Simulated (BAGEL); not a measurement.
# C2H6O (dimethyl ether): PBE0/cc-pVDZ (density fitting with cc-pvqz-jkfit)

What is the energy change on altering one bond length of C2H6O (dimethyl ether) at PBE0/cc-pVDZ (density fitting with cc-pvqz-jkfit)? 

The calculation is run with BAGEL 1.2.2.

**What was measured.**

NIST CCCBDB quotes, for the gas: dipole moment 1.3 D.

How close the calculation comes is told below.

### 1 The molecule

The species is C2H6O (9 atoms), meant as a singlet with charge 0. As SMILES, `COC`. Geometry: relaxed at PBE0-D4/def2-TZVP.

Bond lengths: C1–O2 1.399 Å, O2–C3 1.399 Å, C1–H4 1.100 Å, C1–H5 1.090 Å, C1–H6 1.100 Å, C3–H7 1.100 Å, C3–H8 1.090 Å, C3–H9 1.100 Å. Some angles: C1–O2–C3 112.1°, O2–C1–H4 111.6°, O2–C1–H5 107.7°, O2–C1–H6 111.6°, O2–C3–H7 111.6°, O2–C3–H8 107.7°, O2–C3–H9 111.6°, H4–C1–H5 108.9°, H4–C1–H6 108.2°, H5–C1–H6 108.9°.

### 2 The energy at PBE0/cc-pVDZ (density fitting with cc-pvqz-jkfit)

dft.json reads:

```json
{ "bagel": [

{
  "title": "molecule",
  "basis": "cc-pvdz.json",
  "df_basis": "cc-pvqz-jkfit",
  "angstrom": true,
  "geometry": [
    { "atom": "C", "xyz": [   -0.413190,    0.872670,   -0.645330 ] },
    { "atom": "O", "xyz": [    0.563380,   -0.127830,   -0.595980 ] },
    { "atom": "C", "xyz": [    0.479050,   -0.887610,    0.575660 ] },
    { "atom": "H", "xyz": [   -1.427650,    0.449000,   -0.618190 ] },
    { "atom": "H", "xyz": [   -0.283130,    1.417120,   -1.580990 ] },
    { "atom": "H", "xyz": [   -0.312930,    1.577090,    0.193180 ] },
    { "atom": "H", "xyz": [   -0.493490,   -1.394000,    0.659910 ] },
    { "atom": "H", "xyz": [    1.266920,   -1.640470,    0.540090 ] },
    { "atom": "H", "xyz": [    0.621040,   -0.265980,    1.471640 ] }
  ]
},
{ "title": "ks", "xc_func": "pbe0" },
{ "title": "print", "file": "orbitals.molden", "orbitals": true }

]}
```

The basis set cc-pVDZ is read from a file made from the Basis Set Exchange's data (not shown).

The run is started by

```
$ BAGEL_NUM_THREADS=1 BAGEL dft.json > dft.out
```

The log of the run:

```text
* using 1 threads per process

  ===============================================================
  ===============================================================

  *** Geometry ***

  { "atom" : "C", "xyz" : [     -0.780816,      1.649107,     -1.219497 ] },
  { "atom" : "O", "xyz" : [      1.064634,     -0.241564,     -1.126239 ] },
  { "atom" : "C", "xyz" : [      0.905273,     -1.677340,      1.087840 ] },
  { "atom" : "H", "xyz" : [     -2.697868,      0.848487,     -1.168210 ] },
  { "atom" : "H", "xyz" : [     -0.535038,      2.677969,     -2.987638 ] },
  { "atom" : "H", "xyz" : [     -0.591352,      2.980268,      0.365057 ] },
  { "atom" : "H", "xyz" : [     -0.932561,     -2.634278,      1.247049 ] },
  { "atom" : "H", "xyz" : [      2.394132,     -3.100039,      1.020622 ] },
  { "atom" : "H", "xyz" : [      1.173596,     -0.502629,      2.780997 ] },

  Number of auxiliary basis functions:      624

  Since a DF basis is specified, we compute 2- and 3-index integrals:
    o Being stored without compression. Storage requirement is 0.026 GB

  Number of basis functions:       72
  Number of electrons      :       26

    * METHOD: MOLECULE                             0.37

  *** Kohn-Sham DFT ***

    * Removing 15962 points whose weight is below 1.00e-10
    * Grid points: 118192

  === Nuclear Repulsion ===
    84.3554966651

       - DIIS with orbital gradients will be used.

  === KS iteration (pbe0 / cc-pvdz.json) ===
      0       -131.21290693          0.13665721           0.27
      1       -128.58924408          0.15932687           0.26
      2       -129.99924718          0.24785489           0.26
      3       -149.01033667          0.11076874           0.25
      4       -153.55387433          0.05579577           0.25
      5       -154.64089171          0.02366524           0.25
      6       -154.68417856          0.01888571           0.25
      7       -154.83445187          0.00549110           0.25
      8       -154.84609605          0.00069120           0.25
      9       -154.84630101          0.00002511           0.26
     10       -154.84630129          0.00000587           0.26
     11       -154.84630130          0.00000093           0.26
     12       -154.84630130          0.00000024           0.26
     13       -154.84630130          0.00000007           0.25
     14       -154.84630130          0.00000002           0.26
     15       -154.84630130          0.00000000           0.26
    * SCF iteration converged.

    * Permanent dipole moment:
           (    0.313513,    -0.071131,    -0.331647) a.u.

    * METHOD: KS                                   4.73

    * METHOD: PRINT                                0.01

  ===============================================================
```

It took 5.4 s on 1 thread of Arm Neoverse V1, shared host; peak memory 0.39 GiB.

### 3 The distorted shape, same level

job.json reads:

```json
{ "bagel": [

{
  "title": "molecule",
  "basis": "cc-pvdz.json",
  "df_basis": "cc-pvqz-jkfit",
  "angstrom": true,
  "geometry": [
    { "atom": "C", "xyz": [   -0.493400,    0.309118,   -1.316157 ] },
    { "atom": "O", "xyz": [    0.483170,   -0.691382,   -1.266807 ] },
    { "atom": "C", "xyz": [    0.398840,   -1.451162,   -0.095167 ] },
    { "atom": "H", "xyz": [   -1.507860,   -0.114552,   -1.289017 ] },
    { "atom": "H", "xyz": [   -0.363340,    0.853568,   -2.251817 ] },
    { "atom": "H", "xyz": [   -0.312930,    1.577090,    0.193180 ] },
    { "atom": "H", "xyz": [   -0.573700,   -1.957552,   -0.010917 ] },
    { "atom": "H", "xyz": [    1.186710,   -2.204022,   -0.130737 ] },
    { "atom": "H", "xyz": [    0.540830,   -0.829532,    0.800813 ] }
  ]
},
{
  "title": "ks",
  "xc_func": "pbe0"
},
{
  "title": "print",
  "file": "orbitals.molden",
  "orbitals": true
}

]}
```

The basis set cc-pVDZ is read from a file made from the Basis Set Exchange's data (not shown).

The run is started by

```
$ BAGEL_NUM_THREADS=1 BAGEL job.json > job.out
```

The log of the run:

```text
* using 1 threads per process

  ===============================================================
  ===============================================================

  *** Geometry ***

  { "atom" : "C", "xyz" : [     -0.932391,      0.584148,     -2.487176 ] },
  { "atom" : "O", "xyz" : [      0.913059,     -1.306523,     -2.393918 ] },
  { "atom" : "C", "xyz" : [      0.753698,     -2.742299,     -0.179840 ] },
  { "atom" : "H", "xyz" : [     -2.849442,     -0.216472,     -2.435889 ] },
  { "atom" : "H", "xyz" : [     -0.686613,      1.613010,     -4.255317 ] },
  { "atom" : "H", "xyz" : [     -0.591352,      2.980268,      0.365057 ] },
  { "atom" : "H", "xyz" : [     -1.084136,     -3.699237,     -0.020630 ] },
  { "atom" : "H", "xyz" : [      2.242557,     -4.164998,     -0.247057 ] },
  { "atom" : "H", "xyz" : [      1.022021,     -1.567588,      1.513317 ] },

  Number of auxiliary basis functions:      624

  Since a DF basis is specified, we compute 2- and 3-index integrals:
    o Being stored without compression. Storage requirement is 0.026 GB

  Number of basis functions:       72
  Number of electrons      :       26

    * METHOD: MOLECULE                             0.38

  *** Kohn-Sham DFT ***

    * Removing 15010 points whose weight is below 1.00e-10
    * Grid points: 119144

  === Nuclear Repulsion ===
    82.0994498940

       - DIIS with orbital gradients will be used.

  === KS iteration (pbe0 / cc-pvdz.json) ===
      0       -131.10010882          0.13640374           0.26
      1       -127.95249862          0.14984978           0.26
      2       -129.89659302          0.24074350           0.26
      3       -147.29356057          0.11803271           0.26
      4       -152.77287864          0.06354460           0.25
      5       -154.39607649          0.02937115           0.25
      6       -154.46140621          0.02387427           0.26
      7       -154.71217604          0.00682422           0.26
      8       -154.73079606          0.00135410           0.25
      9       -154.73159213          0.00046265           0.25
     10       -154.73166621          0.00013228           0.25
     11       -154.73167567          0.00003416           0.26
     12       -154.73167637          0.00001010           0.26
     13       -154.73167641          0.00000318           0.26
     14       -154.73167642          0.00000076           0.26
     15       -154.73167642          0.00000017           0.26
     16       -154.73167642          0.00000013           0.27
     17       -154.73167642          0.00000002           0.26
     18       -154.73167642          0.00000001           0.26
     19       -154.73167642          0.00000001           0.26
    * SCF iteration converged.

    * Permanent dipole moment:
           (    0.283394,     0.504904,     0.039567) a.u.

    * METHOD: KS                                   5.78

    * METHOD: PRINT                                0.01

  ===============================================================
```

Run time: 6.3 s. Hardware: 1 thread of Arm Neoverse V1, shared host; peak memory 0.4 GiB.

### 4 Results

Level: PBE0/cc-pVDZ (density fitting with cc-pvqz-jkfit).

| quantity | value |
| --- | --- |
| first shape: total energy | -154.84630 Eh |
| first shape: dipole moment | 1.17 D |
| first shape: HOMO energy | -7.16 eV |
| first shape: LUMO energy | 2.05 eV |
| first shape: HOMO–LUMO gap | 9.21 eV |
| distorted shape: total energy | -154.73168 Eh |
| distorted shape: dipole moment | 1.48 D |
| distorted shape: HOMO energy | -7.00 eV |
| distorted shape: LUMO energy | -1.25 eV |
| distorted shape: HOMO–LUMO gap | 5.76 eV |
| energy change with the C1–H6 bond stretched from 1.100 to 1.980 Å | 3.119 eV |

**Reading.** With the C1–H6 bond stretched from 1.100 to 1.980 Å the energy rises by 3.12 eV (301 kJ/mol). The first shape isn't relaxed at this level, so the change isn't measured from a minimum. A restricted reference can't describe the breaking bond well at this length. The measured dipole moment is 1.30 D (NIST CCCBDB); the computed value is 0.13 D (10 %) too low.
